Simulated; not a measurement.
# BH4 (doublet): one geometry, many settings at distance B1–H5 = 4.208 Å

Aim: run BH4 (doublet) at one geometry under a spread of methods and options, and see what each costs and gives.

Computed with an electronic-structure code, Gaussian basis. Level: the settings change from run to run.

21 further runs of the same task are left out: 13 that didn't finish, 8 set aside as unsound or not needed.

## (1) The system

The geometry derives from a PBE0/def2-TZVP stationary point (not a proven minimum). One bond is set to the value named and the two fragments are kept rigid.

5 atoms, charge 0, spin multiplicity 2.

Atoms are counted from 1 here; the program's logs count them from 0.

Bond lengths: B1–H2 1.220 Å, B1–H3 1.220 Å, B1–H4 1.220 Å. Angles: H2–B1–H3 96.8°, H2–B1–H4 96.8°, H3–B1–H4 139.9°.

## (2) CCSDT(Q) on ROHF/6-31G

in.yaml

```yaml
crystal:
  periodic: [false, false, false]
  atoms:
    - {symbol: B, position_ang: [-0.070233, 0.135236, 0.133943]}
    - {symbol: H, position_ang: [0.344452, 0.947731, 0.944596]}
    - {symbol: H, position_ang: [-0.494560, -0.672458, 0.944404]}
    - {symbol: H, position_ang: [-0.483045, 0.943882, -0.681500]}
    - {symbol: H, position_ang: [1.386461, -2.669672, -2.644149]}
basis:
  gaussian: {orbitals: 6-31G}
magnetization: {spin_polarized: false, initial_magnetization: 1}
correlation: {method: ccsdt_q, electrons: outside_noble_gas}
scf: {lower_state_search: off}
```

The run is started by

```sh
> dft run in.yaml --threads 1 --pin off --events-out ev --progress --plain --max-ram 2393MiB
```

What it wrote (excerpt; [...] marks lines left out):

```text
Functional definition: HF
  name "HF"
  cite "Fock, Z. Phys. 61, 126 (1930) doi:10.1007/BF01340294"
  parent pbe
[...]
381 factors; integrals over basis functions are off by at most 8.1e-8 eV
[...]
mean field -729.89966092 eV, -26.8233177952 hartree, gradient 2.3e-6 eV, S^2 0.750000; 0 other end points of the search recorded, 0 dependent functions left out
1 core orbitals not correlated: weight in the atoms' cores, before any rotation towards them, 1.000 or more for the frozen orbitals, at most 0.000 for the correlated occupied ones
reference -729.89966092 eV, -26.8233177952 hartree; 4, 3 occupied and 12, 13 virtual orbitals, 381 factors
second order -1.57713003 eV of doubles, -0.00000218 eV of singles
cycle   1  -1.94261593 eV  change   -3.7e-1 eV  update   4.6e-2
[...]
cycle  14  -2.13671354 eV  change   -4.6e-7 eV  update   8.0e-7
perturbative correction -0.00026912 eV, -0.0000098901 hartree
Total energy: -732.03664359 eV, -26.9018504597 hartree
Checks for a lower state left out: stability, starts, cluster_reference, orbital_swaps, neighbouring_geometries, increment
```

Run time: 1.7 s. Hardware: 1 thread of Arm Neoverse V2, shared host.

From the report: correlation -2.1370 eV; T1 0.006; largest double amplitude 0.06.

## (3) NEVPT2(5,7)/STO-3G

Changes to in.yaml since step 2:

```diff
@@ -9,5 +9,5 @@
 basis:
-  gaussian: {orbitals: 6-31G}
+  gaussian: {orbitals: STO-3G}
 magnetization: {spin_polarized: false, initial_magnetization: 1}
-correlation: {method: ccsdt_q, electrons: outside_noble_gas}
-scf: {lower_state_search: off}
+correlation: {method: sc_nevpt2, electrons: outside_noble_gas, active_space: {window: {electrons: 5, orbitals: 7}}}
+accuracy: high
```

Launched as before.

What it wrote:

```text
Functional definition: HF
  name "HF"
  cite "Fock, Z. Phys. 61, 126 (1930) doi:10.1007/BF01340294"
  parent pbe
  exchange = exact_x
  correlation = 0
123 factors; integrals over basis functions are off by at most 7.9e-9 eV
mean field evaluation 1: about -719.5573 eV, gradient 1.2e1 eV
mean field evaluation 2: about -719.5632 eV, gradient 1.2e1 eV
mean field evaluation 4: about -720.2745 eV, gradient 6.5e-1 eV
mean field evaluation 8: about -720.2774 eV, gradient 1.5e-2 eV
mean field -720.27738972 eV, -26.4697058506 hartree, gradient 4.4e-8 eV, S^2 0.750000; 0 other end points of the search recorded, 0 dependent functions left out
reference -720.27738972 eV, -26.4697058506 hartree; 5, 4 occupied and 4, 5 virtual orbitals, 123 factors
state -721.37674395 eV, -26.5101063735 hartree
state -721.37674395 eV, -26.5101063735 hartree; corrected -721.70722695 eV, -26.5222513997 hartree
Total energy: -721.70722695 eV, -26.5222513997 hartree
```

Run time: 0.57 s. Hardware: 1 thread of Arm Neoverse V2, shared host.

From the report: 365 determinants; active occupations 1.97, 1.97, 1.00, 0.03, 0.02, 0.00, 0.00.

## (4) CCSD/def2-TZVP

Changes to in.yaml since step 3:

```diff
@@ -9,5 +9,7 @@
 basis:
-  gaussian: {orbitals: STO-3G}
+  gaussian: {orbitals: def2-TZVP, point_charges: [{charge: -1.00, position_ang: [3.906, 0.030, -0.093]}]}
 magnetization: {spin_polarized: false, initial_magnetization: 1}
-correlation: {method: sc_nevpt2, electrons: outside_noble_gas, active_space: {window: {electrons: 5, orbitals: 7}}}
-accuracy: high
+hamiltonian: {xc: {name: PBE}}
+correlation: {method: ccsd, electrons: all}
+scf: {lower_state_search: full}
+output: {forces: true}
```

The command is unchanged.

What it wrote (excerpt; [...] marks lines left out):

```text
Functional definition: PBE
  name "PBE"
  cite "Perdew, Burke & Ernzerhof, Phys. Rev. Lett. 77, 3865 (1996) doi:10.1103/PhysRevLett.77.3865"
  parent pbe
[...]
390 factors; integrals over basis functions are off by at most 9.2e-4 eV
[...]
mean field -735.20056675 eV, -27.0181224913 hartree, gradient 9.2e-6 eV, S^2 0.750000; 3 other end points of the search recorded, 0 dependent functions left out
[...]
reference -730.60264064 eV, -26.8491518233 hartree; 5, 4 occupied and 50, 51 virtual orbitals, 390 factors
second order -3.53561307 eV of doubles, -0.17321659 eV of singles
cycle   1  -4.15844436 eV  change   -4.5e-1 eV  update   4.5e-2
[...]
cycle  10  -4.31951323 eV  change   -2.4e-7 eV  update   4.5e-6
[...]
Total energy: -734.92215387 eV, -27.0078910066 hartree
Atom 0 at    -0.070233     0.135236     0.133943 Å, force    -1.156767     3.059533     3.009980 eV/Å
Atom 1 at     0.344452     0.947731     0.944596 Å, force     0.909778    -0.393956    -0.384353 eV/Å
Atom 2 at    -0.494560    -0.672458     0.944404 Å, force     0.205037    -0.904650    -1.706663 eV/Å
Atom 3 at    -0.483045     0.943882    -0.681500 Å, force     0.196906    -1.716254    -0.881666 eV/Å
Atom 4 at     1.386461    -2.669672    -2.644149 Å, force     0.000459     0.001383     0.001324 eV/Å
Dipole moment:     0.209443    -0.069630    -0.072604 e Å
```

It took 5.5 s on 1 thread of Arm Neoverse V2, shared host.

From the report: correlation -4.3195 eV; T1 0.014; largest double amplitude 0.03. The orbitals are Kohn-Sham ones, so correlation energy and T1 don't compare with those on Hartree-Fock orbitals.

## (5) CASSCF(3,9)/6-31G

Changes to in.yaml since step 4:

```diff
@@ -9,7 +9,5 @@
 basis:
-  gaussian: {orbitals: def2-TZVP, point_charges: [{charge: -1.00, position_ang: [3.906, 0.030, -0.093]}]}
+  gaussian: {orbitals: 6-31G}
 magnetization: {spin_polarized: false, initial_magnetization: 1}
-hamiltonian: {xc: {name: PBE}}
-correlation: {method: ccsd, electrons: all}
-scf: {lower_state_search: full}
+correlation: {active_space: {window: {electrons: 3, orbitals: 9}, states: [{multiplicity: 2, weights: [0.5, 1, 1, 0.5]}, {multiplicity: 4, weights: [1]}]}}
 output: {forces: true}
```

Launched as before.

What it wrote (excerpt; [...] marks lines left out):

```text
Functional definition: HF
  name "HF"
  cite "Fock, Z. Phys. 61, 126 (1930) doi:10.1007/BF01340294"
  parent pbe
[...]
381 factors; integrals over basis functions are off by at most 8.1e-8 eV
[...]
mean field -729.89966092 eV, -26.8233177952 hartree, gradient 2.3e-6 eV, S^2 0.750000; 0 other end points of the search recorded, 0 dependent functions left out
reference -729.89966092 eV, -26.8233177952 hartree; 5, 4 occupied and 12, 13 virtual orbitals, 381 factors
state -730.22987712 eV, -26.8354530167 hartree
state -726.80970971 eV, -26.7097641823 hartree
state -726.09730234 eV, -26.6835836945 hartree
state -720.95126902 eV, -26.4944704580 hartree
state -726.80247272 eV, -26.7094982280 hartree
[...]
Total energy: -726.32501446 eV, -26.6919519606 hartree
Atom 0 at    -0.070233     0.135236     0.133943 Å, force    -1.721085    -2.084989    -2.084914 eV/Å
Atom 1 at     0.344452     0.947731     0.944596 Å, force     0.882538     1.914013     1.909005 eV/Å
Atom 2 at    -0.494560    -0.672458     0.944404 Å, force     0.425955     0.358816    -0.198499 eV/Å
Atom 3 at    -0.483045     0.943882    -0.681500 Å, force     0.421978    -0.199381     0.363001 eV/Å
Atom 4 at     1.386461    -2.669672    -2.644149 Å, force    -0.009386     0.011541     0.011407 eV/Å
Dipole moment:     0.032298     0.152704     0.152035 e Å
```

Wall time 7.5 s (1 thread of Arm Neoverse V2, shared host).

From the report: 324 determinants; active occupations (of the averaged states) 1.12, 1.01, 0.75, 0.13, 0.00, 0.00, 0.00, 0.00, 0.00.

## (6) All runs side by side

Where basis and cores are those of an earlier FCI/6-31G run (-732.0367 eV), and the state is the same kind, the miss against it is given.

| level | correlated | functions | energy (eV) | from FCI (meV) | time |
| --- | --- | --- | --- | --- | --- |
| CCSDT(Q) on ROHF/6-31G | outside noble gas | 17 | -732.0366 | 0.1 | 1.7 s |
| NEVPT2(5,7)/STO-3G | outside noble gas | 9 | -721.7072 |  | 0.57 s |
| CCSD/def2-TZVP (beside a point charge, on PBE orbitals) | all | 55 | -734.9222 |  | 5.5 s |
| CASSCF(3,9)/6-31G (mean of several states) |  | 17 | -726.3250 |  | 7.5 s |

## (7) Summary of results

| quantity | value |
| --- | --- |
| runs | 4 |
| quickest | NEVPT2(5,7)/STO-3G, 0.57 s |
| slowest | CASSCF(3,9)/6-31G (mean of several states), 7.5 s |

Total energies in different bases, with other cores or another treatment of relativity can't be set against each other. CASSCF(3,9)/6-31G (mean of several states) took 13 times as long as NEVPT2(5,7)/STO-3G; the jobs differ in more than the method.
